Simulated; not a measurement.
# HfO$_{2}$: computed property card

HfO$_{2}$:
```
CELL_PARAMETERS angstrom
      5.11421     0.00000     0.00000
      0.00000     5.18193     0.00000
     -0.87078     0.00000     5.22381
ATOMIC_POSITIONS crystal
  Hf 0.27620 0.45815 0.70826
  Hf 0.72380 0.54185 0.29174
  Hf 0.72380 0.95815 0.79174
  Hf 0.27620 0.04185 0.20826
  O  0.44797 0.74233 0.97847
  O  0.55203 0.25767 0.02153
  O  0.55203 0.24233 0.52153
  O  0.44797 0.75767 0.47847
  O  0.07005 0.33376 0.34403
  O  0.92995 0.66624 0.65597
  O  0.92995 0.83376 0.15597
  O  0.07005 0.16624 0.84403
```

Space group P2_1/c (No. 14); conventional cell a = 5.1142 Å, b = 5.1819 Å, c = 5.2959 Å, α = γ = 90.00°, β = 99.46°.

Method: r²SCAN in a plane-wave PAW code. Structure relaxed to zero pressure with the same functional. Other levels are named where they apply.

### Cell and energy

- Volume per atom = 11.54 Å³
- Density = 10.10 g/cm³
- Formation energy from the elements (no fitted shifts) = -3.77 eV/atom

### Electronic structure

- Band gap: 4.60 eV (indirect)
- Valence-band maximum: at Γ
- Conduction-band minimum: at Y2 (k = 0.500, 0.000, 0.000 in fractions of the reciprocal vectors)
- Smallest direct gap on the standard path: 4.68 eV
- Electron effective mass: 1.0, 1.0, 5.2 mₑ (principal values)
- Electron effective mass with spin–orbit coupling: 1.0, 1.1, 5.4 mₑ (principal values)
- Hole effective mass: 2.1, 2.1, 8.0 mₑ (principal values)
- Hole effective mass with spin–orbit coupling: 2.1, 2.1, 8.2 mₑ (principal values)
- HSE06 gap on the r²SCAN cell: 5.69 eV
- Gap with spin–orbit coupling: 4.59 eV

### Mechanics

- Elastic constants (relaxed ions, GPa) = C11 = 346, C22 = 430, C33 = 280, C12 = 180, C13 = 96.9, C23 = 173, C44 = 96.3, C55 = 99.7, C66 = 142, C15 = 47.6, C25 = -9.2, C35 = 7.2, C46 = -10.8
- Mechanical stability = stable (all eigenvalues of C positive)
- Hill bulk and shear moduli = 206 and 103 GPa
- Young's modulus = 265 GPa
- Poisson's ratio = 0.29
- Debye temperature from the elastic constants = 470 K

### Dielectric response

* **Electronic dielectric constant ε∞ (DFPT)**: 4.62 (xx), 4.64 (yy), 4.37 (zz)
* **Static dielectric constant ε0 (ions relaxed, cell fixed)**: 19.9 (xx), 18.4 (yy), 15.0 (zz)
* **Born charges (a third of the trace)**: Hf +5.14, O -2.59 to -2.55 e

### Phonons

* **Highest zone-centre frequency (without LO–TO term)**: 770 cm⁻¹
* **Zone-centre stability**: no imaginary mode at Γ

### Charges

- Bader charges = Hf +2.73, O -1.39 to -1.34 e

Measured values beside these (the calculation is for a static lattice, so differences also hold thermal and zero-point effects unless the basis says static lattice):

| quantity | measured | r²SCAN | basis and source |
|---|---|---|---|
| gap (eV) | 5.70 | 4.60 (4.59 with spin–orbit coupling); HSE06 5.69 | temperature not stated; as given in Kamal Choudhary, Qin Zhang, Andrew C.E. Reid et al., Scientific Data (2018), arXiv:1804.01032 |

The cell was relaxed with r²SCAN under the symmetry of its start. No spin polarisation was allowed. The references are the lowest solids computed at this level, not always the standard phases (solids in place of the gases). Scalar-relativistic: spin–orbit coupling is off unless named, which matters more the heavier the elements.

Potentials: the earlier of the program's two PAW sets. The files were generated under PBE; for other functionals the program regenerates the frozen cores, and for LDA and PBEsol the local potential too.
